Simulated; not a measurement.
Results of r²SCAN+rVV10 (PAW) for PbCl2 (Pnma, No. 62).

Settings: plane-wave cutoff 500 eV, 6×10×6 k mesh (along the axes of the cell as run), Fermi–Dirac smearing 0.05 eV, scalar-relativistic PAW data made under PBE.

Cell (relaxed at this level):

PbCl2 is taken in the orthorhombic space group Pnma (No. 62), Pearson symbol oP12. Conventional cell: a = 7.5641 Å, b = 4.5194 Å, c = 9.0521 Å, α = 90.00°, β = 90.00°, γ = 90.00°. Pb on 4c has 3 Cl at 2.860–2.889 Å and 4 Cl at 3.048–3.061 Å. Cl1 on 4c has 1 Pb at 2.860 Å and 2 Pb at 3.048 Å (trigonal pyramidal). Cl2 on 4c is coordinated by 2 Pb at 2.889 Å and 2 Pb at 3.057–3.061 Å (tetrahedral). (Neighbours: up to the widest gap in distance over summed covalent radii, below 1.35, at either atom; cation-cation and far metal-metal contacts left out.)

Q: Give the computed band gap.

A: 
* **band gap**: 4.26 eV (on the SCF k mesh)

Measured, for comparison: band gap 4.86 eV (temperature not stated, no zero-point or thermal correction; as tabulated in Jishi et al. (2016), arXiv:1606.03425).

Spin–orbit coupling is not included; with these elements it can move the gap by several tenths of an eV or more.

It cost around 40 core-minutes (rough) of CPU time.
